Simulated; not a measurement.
# SiPH (singlet): one geometry, many settings at distance Si1–H3 = 2.020 Å

What do other methods and options give for SiPH (singlet) at this geometry, and how long do they take?

The runs use an electronic-structure code, Gaussian basis; the settings change from run to run.

9 further runs of the same task are left out: 7 that didn't finish, 2 set aside as unsound or not needed.

## 1. What is computed

The geometry derives from a PBE0/def2-TZVP stationary point (not a proven minimum). One bond is set to the value named and the two fragments are kept rigid.

3 atoms, charge 0, spin multiplicity 1.

Atoms are counted from 1 here; the program's logs count them from 0.

Bond lengths: Si1–P2 1.944 Å.

## 2. CASSCF(4,9)/6-31G

File in.yaml:

```yaml
crystal:
  periodic: [false, false, false]
  atoms:
    - {symbol: Si, position_ang: [0.000000, 0.000000, -0.025200]}
    - {symbol: P, position_ang: [0.000000, 0.000000, -1.969600]}
    - {symbol: H, position_ang: [0.000000, 0.000000, 1.994800]}
basis:
  gaussian: {orbitals: 6-31G}
hamiltonian: {pseudopotentials: {relativity: scalar}}
correlation: {active_space: {window: {electrons: 4, orbitals: 9}, states: [{multiplicity: 1, weights: [1, 1]}], root: 1}}
output: {forces: true}
```

Run with:

```console
$ dft run in.yaml --threads 1 --pin off --events-out ev --progress --plain --max-ram 2393MiB
```

Output:

```text
Functional definition: HF
  name "HF"
  cite "Fock, Z. Phys. 61, 126 (1930) doi:10.1007/BF01340294"
  parent pbe
  exchange = exact_x
  correlation = 0
544 factors; integrals over basis functions are off by at most 4.4e-8 eV
mean field evaluation 1: about -17177.2288 eV, gradient 1.6e1 eV
mean field evaluation 2: about -17177.2327 eV, gradient 1.6e1 eV
mean field evaluation 4: about -17178.4932 eV, gradient 1.4e0 eV
mean field evaluation 8: about -17178.5203 eV, gradient 5.3e-2 eV
mean field -17178.52035052 eV, -631.2989788624 hartree, gradient 2.6e-6 eV, S^2 0.000000; 0 other end points of the search recorded, 0 dependent functions left out
reference -17178.52035052 eV, -631.2989788624 hartree; 15, 15 occupied and 13, 13 virtual orbitals, 544 factors
state -17180.09692138 eV, -631.3569167727 hartree
state -17177.27899738 eV, -631.2533599758 hartree
the calculation of the forces begins
Total energy: -17177.27899738 eV, -631.2533599758 hartree
Relativity: scalar
Atom 0 at     0.000000     0.000000    -0.025200 Å, force    -0.000000     0.000000     7.265508 eV/Å
Atom 1 at     0.000000     0.000000    -1.969600 Å, force     0.000000    -0.000000    -7.121869 eV/Å
Atom 2 at     0.000000     0.000000     1.994800 Å, force     0.000000    -0.000000    -0.143639 eV/Å
Dipole moment:     0.000000     0.000000    -0.093768 e Å
```

It took 9 s on 1 thread of Intel Xeon at 2.50GHz, shared host.

From the report: 1,296 determinants; active occupations (of the averaged states) 1.89, 1.42, 0.50, 0.11, 0.08, 0.00, 0.00, 0.00, 0.00.

## 3. CCSDT(Q)/B on RHF/6-31G

File in.yaml:

```yaml
crystal:
  periodic: [false, false, false]
  atoms:
    - {symbol: Si, position_ang: [0.000000, 0.000000, -0.025200]}
    - {symbol: P, position_ang: [0.000000, 0.000000, -1.969600]}
    - {symbol: H, position_ang: [0.000000, 0.000000, 1.994800]}
basis:
  gaussian: {orbitals: 6-31G}
magnetization: {spin_polarized: false}
correlation: {method: ccsdt_q_b, electrons: outside_noble_gas}
output: {forces: true}
```

Same command.

Output, cut to the lines that bear on the results:

```text
Functional definition: HF
  name "HF"
  cite "Fock, Z. Phys. 61, 126 (1930) doi:10.1007/BF01340294"
  parent pbe
[...]
544 factors; integrals over basis functions are off by at most 4.4e-8 eV
[...]
mean field -17143.75832860 eV, -630.0214981194 hartree, gradient 2.5e-6 eV, S^2 0.000000; 0 other end points of the search recorded, 0 dependent functions left out; unrestricted orbitals would lower it
10 core orbitals not correlated: weight in the atoms' cores, before any rotation towards them, 1.000 or more for the frozen orbitals, at most 0.000 for the correlated occupied ones
reference -17143.75832860 eV, -630.0214981194 hartree; 5, 5 occupied and 13, 13 virtual orbitals, 544 factors
second order -3.88345622 eV of doubles, -0.00000000 eV of singles
cycle   1  -3.87346493 eV  change    1.0e-2 eV  update   1.4e-1
[...]
cycle  16  -4.53178584 eV  change    3.2e-7 eV  update   6.1e-7
perturbative correction -0.03694421 eV, -0.0013576747 hartree
[...]
Total energy: -17148.32705865 eV, -630.1893958520 hartree
Atom 0 at     0.000000     0.000000    -0.025200 Å, force    -0.000000    -0.000000     6.400942 eV/Å
Atom 1 at     0.000000     0.000000    -1.969600 Å, force     0.000000    -0.000000    -3.906458 eV/Å
Atom 2 at     0.000000     0.000000     1.994800 Å, force    -0.000000     0.000000    -2.494484 eV/Å
Dipole moment:     0.000000     0.000000     0.326997 e Å
```

Run time: 14 s. Hardware: 1 thread of Intel Xeon at 2.50GHz, shared host.

From the report: correlation -4.5687 eV; T1 0.021; largest double amplitude 0.16.

## 4. BCCD on RHF/6-31G

Edit in.yaml of step 3 so:

```diff
@@ -9,3 +9,2 @@
 magnetization: {spin_polarized: false}
-correlation: {method: ccsdt_q_b, electrons: outside_noble_gas}
-output: {forces: true}
+correlation: {method: bccd, electrons: outside_noble_gas}
```

Launched as before.

Output, cut to the lines that bear on the results:

```text
Functional definition: HF
  name "HF"
  cite "Fock, Z. Phys. 61, 126 (1930) doi:10.1007/BF01340294"
  parent pbe
[...]
312 factors; integrals over basis functions are off by at most 1.6e-4 eV
[...]
mean field -17143.75819807 eV, -630.0214933225 hartree, gradient 2.6e-6 eV, S^2 0.000000; 0 other end points of the search recorded, 0 dependent functions left out; unrestricted orbitals would lower it
10 core orbitals not correlated: weight in the atoms' cores, before any rotation towards them, 1.000 or more for the frozen orbitals, at most 0.000 for the correlated occupied ones
reference -17143.75819807 eV, -630.0214933225 hartree; 5, 5 occupied and 13, 13 virtual orbitals, 312 factors
second order -3.88342699 eV of doubles, -0.00000000 eV of singles
cycle   1  -3.84956654 eV  change    3.4e-2 eV  update   1.3e-1
[...]
cycle  12  -4.29924853 eV  change    2.3e-6 eV  update   7.0e-6
WARN: the results are in doubt because among natural orbitals full CI differs from the method by -0.133 eV
Total energy: -17148.05744660 eV, -630.1794877918 hartree
In doubt: among natural orbitals full CI differs from the method by -0.133 eV
```

It took 2.1 s on 1 thread of Intel Xeon at 2.50GHz, shared host.

From the report: correlation -4.2992 eV; largest double amplitude 0.15. Mind the lines of doubt at the end of the log.

## 5. BCCD on UHF/6-31G*

Edit in.yaml of step 4 so:

```diff
@@ -7,4 +7,5 @@
 basis:
-  gaussian: {orbitals: 6-31G}
-magnetization: {spin_polarized: false}
-correlation: {method: bccd, electrons: outside_noble_gas}
+  gaussian: {orbitals: "6-31G*"}
+magnetization: {spin_polarized: true, initial_magnetization: 0}
+correlation: {method: bccd, electrons: valence}
+scf: {omitted_lower_state_checks: [cluster_reference]}
```

The command is unchanged.

Output, cut to the lines that bear on the results:

```text
Functional definition: HF
  name "HF"
  cite "Fock, Z. Phys. 61, 126 (1930) doi:10.1007/BF01340294"
  parent pbe
[...]
364 factors; integrals over basis functions are off by at most 6.9e-4 eV
[...]
mean field -17145.37019776 eV, -630.0807332183 hartree, gradient 2.8e-6 eV, S^2 1.016773; 13 other end points of the search recorded, 0 dependent functions left out
10 core orbitals not correlated: weight in the atoms' cores, before any rotation towards them, 1.000 or more for the frozen orbitals, at most 0.000 for the correlated occupied ones
reference -17145.37019776 eV, -630.0807332183 hartree; 5, 5 occupied and 25, 25 virtual orbitals, 364 factors
second order -4.32288975 eV of doubles, -0.00000000 eV of singles
cycle   1  -4.93509356 eV  change   -6.1e-1 eV  update   1.3e-1
[...]
cycle  19  -5.98355082 eV  change   -1.9e-6 eV  update   2.1e-6
WARN: the results are in doubt because among natural orbitals full CI differs from the method by -0.144 eV
Total energy: -17151.35374858 eV, -630.3006246550 hartree
In doubt: among natural orbitals full CI differs from the method by -0.144 eV
Checks for a lower state left out: cluster_reference
```

Wall time 16 s (1 thread of Intel Xeon at 2.50GHz, shared host).

From the report: ⟨S²⟩ of the determinant 1.017 (pure singlet: 0.00); correlation -5.9836 eV; largest double amplitude 0.14. The determinant is far from a pure spin state, so its energy mixes those of several spin states (harmless only where they are near-degenerate, as at dissociation). Mind the lines of doubt at the end of the log.

## 6. CISD/6-31G

File in.yaml:

```yaml
crystal:
  periodic: [false, false, false]
  atoms:
    - {symbol: Si, position_ang: [0.000000, 0.000000, -0.025200]}
    - {symbol: P, position_ang: [0.000000, 0.000000, -1.969600]}
    - {symbol: H, position_ang: [0.000000, 0.000000, 1.994800]}
basis:
  gaussian: {orbitals: 6-31G}
hamiltonian: {pseudopotentials: {relativity: none}}
correlation: {active_space: {ras: {orbitals: [5, 0, 13], electrons: 10, max_holes: 2, max_particles: 2}, fixed_orbitals: true}}
accuracy: high
output: {forces: true}
```

The command is unchanged.

Output, cut to the lines that bear on the results:

```text
Functional definition: HF
  name "HF"
  cite "Fock, Z. Phys. 61, 126 (1930) doi:10.1007/BF01340294"
  parent pbe
[...]
559 factors; integrals over basis functions are off by at most 2.7e-9 eV
[...]
mean field -17143.75832862 eV, -630.0214981200 hartree, gradient 2.9e-8 eV, S^2 0.000000; 0 other end points of the search recorded, 0 dependent functions left out
reference -17143.75832862 eV, -630.0214981200 hartree; 15, 15 occupied and 13, 13 virtual orbitals, 559 factors
state -17147.63792627 eV, -630.1640707038 hartree
[...]
Total energy: -17147.63792627 eV, -630.1640707038 hartree
Atom 0 at     0.000000     0.000000    -0.025200 Å, force    -0.000000    -0.000000     6.052570 eV/Å
Atom 1 at     0.000000     0.000000    -1.969600 Å, force     0.000000     0.000000    -3.133876 eV/Å
Atom 2 at     0.000000     0.000000     1.994800 Å, force    -0.000000    -0.000000    -2.918694 eV/Å
Dipole moment:    -0.000000    -0.000000     0.392018 e Å
```

Wall time 4.2 s (1 thread of Intel Xeon at 2.50GHz, shared host).

From the report: 1,764 determinants.

## 7. MRCISD+Q(relaxed)(6,6)/6-31G

File in.yaml:

```yaml
crystal:
  periodic: [false, false, false]
  atoms:
    - {symbol: Si, position_ang: [0.000000, 0.000000, -0.025200]}
    - {symbol: P, position_ang: [0.000000, 0.000000, -1.969600]}
    - {symbol: H, position_ang: [0.000000, 0.000000, 1.994800]}
basis:
  gaussian: {orbitals: 6-31G}
correlation: {method: fic_mrcisd_q_relaxed, electrons: all, active_space: {window: {electrons: 6, orbitals: 6}}}
accuracy: high
scf: {lower_state_search: light}
```

The command is unchanged.

Output, cut to the lines that bear on the results:

```text
Functional definition: HF
  name "HF"
  cite "Fock, Z. Phys. 61, 126 (1930) doi:10.1007/BF01340294"
  parent pbe
[...]
559 factors; integrals over basis functions are off by at most 2.7e-9 eV
[...]
mean field -17143.75832862 eV, -630.0214981200 hartree, gradient 2.9e-8 eV, S^2 0.000000; 0 other end points of the search recorded, 0 dependent functions left out; unrestricted orbitals would lower it
reference -17143.75832862 eV, -630.0214981200 hartree; 15, 15 occupied and 13, 13 virtual orbitals, 559 factors
state -17146.23879118 eV, -630.1126534379 hartree
contracted CI cycle   1: correlation 0.00000000 eV, 0.0000000000 hartree, residual 1.08e1 eV
contracted CI cycle   2: correlation -1.83576274 eV, -0.0674630364 hartree, residual 3.26e0 eV
contracted CI cycle   3: correlation -2.06336850 eV, -0.0758273938 hartree, residual 1.48e0 eV
[...]
contracted CI cycle  11: correlation -2.12984304 eV, -0.0782702880 hartree, residual 4.43e-3 eV
contracted CI cycle  12: correlation -2.12984347 eV, -0.0782703039 hartree, residual 2.27e-3 eV
contracted CI cycle  13: correlation -2.12984358 eV, -0.0782703080 hartree, residual 1.53e-3 eV
contracted CI cycle  14: correlation -2.12984365 eV, -0.0782703104 hartree, residual 9.72e-4 eV
contracted CI cycle  15: correlation -2.12984367 eV, -0.0782703113 hartree, residual 4.75e-4 eV
contracted CI cycle  16: correlation -2.12984368 eV, -0.0782703115 hartree, residual 1.95e-4 eV
contracted CI cycle  17: correlation -2.12984368 eV, -0.0782703115 hartree, residual 9.59e-5 eV
contracted CI cycle  18: correlation -2.12984368 eV, -0.0782703115 hartree, residual 4.25e-5 eV
contracted CI cycle  19: correlation -2.12984368 eV, -0.0782703115 hartree, residual 1.65e-5 eV
state -17146.23879118 eV, -630.1126534379 hartree; corrected -17148.54962922 eV, -630.1975751694 hartree
Total energy: -17148.54962922 eV, -630.1975751694 hartree
```

Run time: 7.5 s. Hardware: 1 thread of Intel Xeon at 2.50GHz, shared host.

From the report: 112 determinants; active occupations 1.95, 1.90, 1.90, 0.10, 0.10, 0.05.

## 8. MRCISD+Q(relaxed)(2,2)/6-31G

File in.yaml:

```yaml
crystal:
  periodic: [false, false, false]
  atoms:
    - {symbol: Si, position_ang: [0.000000, 0.000000, -0.025200]}
    - {symbol: P, position_ang: [0.000000, 0.000000, -1.969600]}
    - {symbol: H, position_ang: [0.000000, 0.000000, 1.994800]}
basis:
  gaussian: {orbitals: 6-31G}
hamiltonian: {pseudopotentials: {relativity: none}}
correlation: {method: fic_mrcisd_q_relaxed, electrons: outside_noble_gas, active_space: {window: {electrons: 2, orbitals: 2}}}
```

Launched as before.

Output, cut to the lines that bear on the results:

```text
Functional definition: HF
  name "HF"
  cite "Fock, Z. Phys. 61, 126 (1930) doi:10.1007/BF01340294"
  parent pbe
[...]
312 factors; integrals over basis functions are off by at most 1.6e-4 eV
[...]
mean field -17143.75819807 eV, -630.0214933225 hartree, gradient 2.6e-6 eV, S^2 0.000000; 0 other end points of the search recorded, 0 dependent functions left out; unrestricted orbitals would lower it
reference -17143.75819807 eV, -630.0214933225 hartree; 15, 15 occupied and 13, 13 virtual orbitals, 312 factors
state -17144.59429485 eV, -630.0522193124 hartree
contracted CI cycle   1: correlation 0.00000000 eV, 0.0000000000 hartree, residual 1.07e1 eV
contracted CI cycle   2: correlation -2.98514345 eV, -0.1097019982 hartree, residual 2.45e0 eV
contracted CI cycle   3: correlation -3.20027253 eV, -0.1176078462 hartree, residual 9.99e-1 eV
contracted CI cycle   4: correlation -3.23745534 eV, -0.1189742895 hartree, residual 4.64e-1 eV
[...]
contracted CI cycle   5: correlation -3.44423175 eV, -0.1265731822 hartree, residual 1.71e-1 eV
contracted CI cycle   6: correlation -3.44526016 eV, -0.1266109756 hartree, residual 6.90e-2 eV
contracted CI cycle   7: correlation -3.44542850 eV, -0.1266171619 hartree, residual 2.58e-2 eV
contracted CI cycle   8: correlation -3.44545048 eV, -0.1266179695 hartree, residual 9.43e-3 eV
contracted CI cycle   9: correlation -3.44545381 eV, -0.1266180921 hartree, residual 3.58e-3 eV
contracted CI cycle  10: correlation -3.44545431 eV, -0.1266181103 hartree, residual 1.64e-3 eV
contracted CI cycle  11: correlation -3.44545442 eV, -0.1266181144 hartree, residual 7.79e-4 eV
state -17144.36406328 eV, -630.0437584581 hartree; corrected -17148.30671244 eV, -630.1886481424 hartree
state -17144.36406328 eV, -630.0437584581 hartree; corrected -17148.30671244 eV, -630.1886481424 hartree
WARN: the results are in doubt because another end's mean lies 0.230 eV lower, and its corrected mean 0.068 eV higher
Total energy: -17148.30671244 eV, -630.1886481424 hartree
In doubt: another end's mean lies 0.230 eV lower, and its corrected mean 0.068 eV higher
```

Run time: 4.3 s. Hardware: 1 thread of Intel Xeon at 2.50GHz, shared host.

From the report: 4 determinants; active occupations 1.89, 0.11. Mind the lines of doubt at the end of the log.

## 9. HF/aug-cc-pVDZ

File in.yaml:

```yaml
crystal:
  periodic: [false, false, false]
  atoms:
    - {symbol: Si, position_ang: [0.000000, 0.000000, -0.025200]}
    - {symbol: P, position_ang: [0.000000, 0.000000, -1.969600]}
    - {symbol: H, position_ang: [0.000000, 0.000000, 1.994800]}
basis:
  gaussian: {orbitals: aug-cc-pVDZ, fitting: {mean_field: def2-universal-jkfit}}
magnetization: {spin_polarized: false}
hamiltonian: {xc: hf}
output: {forces: true, orbitals: {seedname: orbitals}}
```

Launched as before.

Output, cut to the lines that bear on the results:

```text
Functional definition: HF
  name "HF"
  cite "Fock, Z. Phys. 61, 126 (1930) doi:10.1007/BF01340294"
  parent pbe
[...]
274 factors; integrals over basis functions are off by at most 5.2e-1 eV
[...]
mean field -17146.34500299 eV, -630.1165566499 hartree, gradient 9.3e-6 eV, S^2 0.000000; 0 other end points of the search recorded, 0 dependent functions left out
[...]
reference -17146.34500299 eV, -630.1165566499 hartree; 15, 15 occupied and 48, 48 virtual orbitals, 274 factors
Total energy: -17146.34500299 eV, -630.1165566499 hartree
Atom 0 at     0.000000     0.000000    -0.025200 Å, force     0.000000     0.000000     3.783369 eV/Å
Atom 1 at     0.000000     0.000000    -1.969600 Å, force    -0.000000    -0.000000     0.081672 eV/Å
Atom 2 at     0.000000     0.000000     1.994800 Å, force    -0.000000    -0.000000    -3.865042 eV/Å
Dipole moment:    -0.000000     0.000000     0.559086 e Å
```

Run time: 1.2 s. Hardware: 1 thread of Intel Xeon at 2.50GHz, shared host.

## 10. CCSDT(Q)/B on UHF/6-31G

File in.yaml:

```yaml
crystal:
  periodic: [false, false, false]
  atoms:
    - {symbol: Si, position_ang: [0.000000, 0.000000, -0.025200]}
    - {symbol: P, position_ang: [0.000000, 0.000000, -1.969600]}
    - {symbol: H, position_ang: [0.000000, 0.000000, 1.994800]}
basis:
  gaussian: {orbitals: 6-31G}
magnetization: {spin_polarized: true, initial_magnetization: 0}
correlation: {method: ccsdt_q_b, electrons: outside_noble_gas}
```

Launched as before.

Output, cut to the lines that bear on the results:

```text
Functional definition: HF
  name "HF"
  cite "Fock, Z. Phys. 61, 126 (1930) doi:10.1007/BF01340294"
  parent pbe
[...]
544 factors; integrals over basis functions are off by at most 4.4e-8 eV
[...]
mean field -17144.18446124 eV, -630.0371582048 hartree, gradient 2.7e-6 eV, S^2 1.172422; 12 other end points of the search recorded, 0 dependent functions left out
determinant -17144.18446124 eV, -630.0371582048 hartree, with singles and doubles -17148.00870563 eV, -630.1776965941 hartree
determinant -17142.52002692 eV, -629.9759913719 hartree, with singles and doubles -17145.32422990 eV, -630.0790439305 hartree
determinant -17141.11291439 eV, -629.9242809402 hartree, with singles and doubles -17144.10621844 eV, -630.0342828352 hartree
determinant -17140.98318583 eV, -629.9195135034 hartree, with singles and doubles -17144.12128842 eV, -630.0348366467 hartree
determinant -17140.98294695 eV, -629.9195047249 hartree, with singles and doubles -17144.12440610 eV, -630.0349512194 hartree
determinant -17143.75832860 eV, -630.0214981194 hartree, with singles and doubles -17148.08306612 eV, -630.1804292917 hartree
10 core orbitals not correlated: weight in the atoms' cores, before any rotation towards them, 1.000 or more for the frozen orbitals, at most 0.000 for the correlated occupied ones
reference -17144.18446124 eV, -630.0371582048 hartree; 5, 5 occupied and 13, 13 virtual orbitals, 544 factors
second order -2.23711957 eV of doubles, -0.00000000 eV of singles
cycle   1  -2.56596243 eV  change   -3.3e-1 eV  update   1.3e-1
[...]
cycle  21  -4.09150696 eV  change   -5.4e-7 eV  update   3.7e-7
perturbative correction -0.04494504 eV, -0.0016516997 hartree
Total energy: -17148.32091323 eV, -630.1891700120 hartree
```

Wall time 34 s (1 thread of Intel Xeon at 2.50GHz, shared host).

From the report: ⟨S²⟩ of the determinant 1.172 (pure singlet: 0.00); correlation -4.1365 eV; T1 0.138; largest double amplitude 0.18. The determinant is far from a pure spin state, so its energy mixes those of several spin states (harmless only where they are near-degenerate, as at dissociation).

## 11. All runs side by side


| level | correlated | functions | energy (eV) | from FCI (meV) | time |
| --- | --- | --- | --- | --- | --- |
| CASSCF(4,9)/6-31G (excited root 1 of an average, relativity set) |  | 28 | -17177.2790 |  | 9 s |
| CCSDT(Q)/B on RHF/6-31G | outside noble gas | 28 | -17148.3271 | 1.7 | 14 s |
| BCCD on RHF/6-31G † | outside noble gas | 28 | -17148.0574 | 271.4 | 2.1 s |
| BCCD on UHF/6-31G* † | valence | 40 | -17151.3537 |  | 16 s |
| CISD/6-31G | valence | 28 | -17147.6379 |  | 4.2 s |
| MRCISD+Q(relaxed)(6,6)/6-31G | all | 28 | -17148.5496 |  | 7.5 s |
| MRCISD+Q(relaxed)(2,2)/6-31G † | outside noble gas | 28 | -17148.3067 |  | 4.3 s |
| HF/aug-cc-pVDZ |  | 63 | -17146.3450 |  | 1.2 s |
| CCSDT(Q)/B on UHF/6-31G | outside noble gas | 28 | -17148.3209 | 7.9 | 34 s |

## 12. What came out

```
quantity                          value
    runs                              9
quickest          HF/aug-cc-pVDZ, 1.2 s
 slowest  CCSDT(Q)/B on UHF/6-31G, 34 s
```

In words: Total energies in different bases, with other cores or another treatment of relativity can't be set against each other. CCSDT(Q)/B on UHF/6-31G took 27 times as long as HF/aug-cc-pVDZ; the jobs differ in more than the method. Among the correlated runs with a miss given, it spans +2 to +271 meV.
